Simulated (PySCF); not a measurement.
H2S, triplet, at the geometry of the source list (a higher spin typed on purpose: for a closed-shell molecule this is an excited state); PBE0/cc-pVDZ in PySCF.

Input for PySCF:
```python
from pyscf import gto, scf, dft

mol = gto.Mole()
mol.atom = '''
    S    -0.02500000    0.61070000    0.02050000
    H    -0.94330000   -0.34510000    0.00010000
    H     0.96820000   -0.26560000   -0.02070000
'''
mol.basis = 'cc-pvdz'
mol.spin = 2
mol.verbose = 4
mol.build()

mf = dft.UKS(mol)
mf.xc = 'pbe0'
mf.kernel()
```

Output, abridged:

```
PySCF version 2.14.0

[INPUT] verbose = 4
[INPUT] num. atoms = 3
[INPUT] num. electrons = 18
[INPUT] charge = 0
[INPUT] spin (= nelec alpha-beta = 2S) = 2
[INPUT] symmetry False subgroup None
[INPUT] Mole.unit = angstrom
[INPUT] Symbol           X                Y                Z      unit          X                Y                Z       unit  Magmom
[INPUT]  1 S     -0.025000000000   0.610700000000   0.020500000000 AA   -0.047243153114   1.154055744272   0.038739385554 Bohr   0.0
[INPUT]  2 H     -0.943300000000  -0.345100000000   0.000100000000 AA   -1.782578653302  -0.652144485587   0.000188972612 Bohr   0.0
[INPUT]  3 H      0.968200000000  -0.265600000000  -0.020700000000 AA    1.829632833804  -0.501911258684  -0.039117330778 Bohr   0.0

nuclear repulsion = 13.0530016230071
number of shells = 11
number of NR pGTOs = 55
number of NR cGTOs = 28
basis = cc-pvdz
ecp = {}

******** <class 'pyscf.dft.uks.UKS'> ********
method = UKS
initial guess = minao
damping factor = 0
level_shift factor = 0
DIIS = <class 'pyscf.scf.diis.CDIIS'>
diis_start_cycle = 1
diis_space = 8
diis_damp = 0
SCF conv_tol = 1e-09
SCF conv_tol_grad = None
SCF max_cycles = 50
direct_scf = True
direct_scf_tol = 1e-13
number electrons alpha = 10  beta = 8
XC library pyscf.dft.libxc version 7.1.2
    S. Lehtola, C. Steigemann, M. J. T. Oliveira, and M. A. L. Marques,  SoftwareX 7, 1–5 (2018)
XC functionals = pbe0
    C. Adamo and V. Barone,  J. Chem. Phys. 110, 6158 (1999)
    M. Ernzerhof and G. E. Scuseria,  J. Chem. Phys. 110, 5029 (1999)
radial grids:
    Treutler-Ahlrichs [JCP 102, 346 (1995); DOI:10.1063/1.469408] (M4) radial grids

becke partition: Becke, JCP 88, 2547 (1988); DOI:10.1063/1.454033
pruning grids: <function nwchem_prune>
grids dens level: 3
symmetrized grids: False
atomic radii adjust function: <function treutler_atomic_radii_adjust>
small_rho_cutoff = 0
Set gradient conv threshold to 3.16228e-05
tot grids = 38496
init E= -399.181290826292

cycle= 1 E= -399.023388214135  delta_E= 0.158  |g|= 0.0778  |ddm|= 2.79

cycle= 2 E= -399.027670788773  delta_E= -0.00428  |g|= 0.0314  |ddm|= 0.115

cycle= 3 E= -399.028327434446  delta_E= -0.000657  |g|= 0.00616  |ddm|= 0.0446

cycle= 4 E= -399.028364868108  delta_E= -3.74e-05  |g|= 0.000841  |ddm|= 0.0106

cycle= 5 E= -399.028365675465  delta_E= -8.07e-07  |g|= 0.000344  |ddm|= 0.00207

cycle= 6 E= -399.028365764506  delta_E= -8.9e-08  |g|= 7e-05  |ddm|= 0.000892

cycle= 7 E= -399.028365770789  delta_E= -6.28e-09  |g|= 1.32e-05  |ddm|= 0.000256

cycle= 8 E= -399.028365771084  delta_E= -2.95e-10  |g|= 3.07e-06  |ddm|= 5.32e-05

Extra cycle  E= -399.0283657711  delta_E= -1.65e-11  |g|= 2.58e-06  |ddm|= 5.16e-05
converged SCF energy = -399.0283657711  <S^2> = 2.0050438  2S+1 = 3.0033606
```
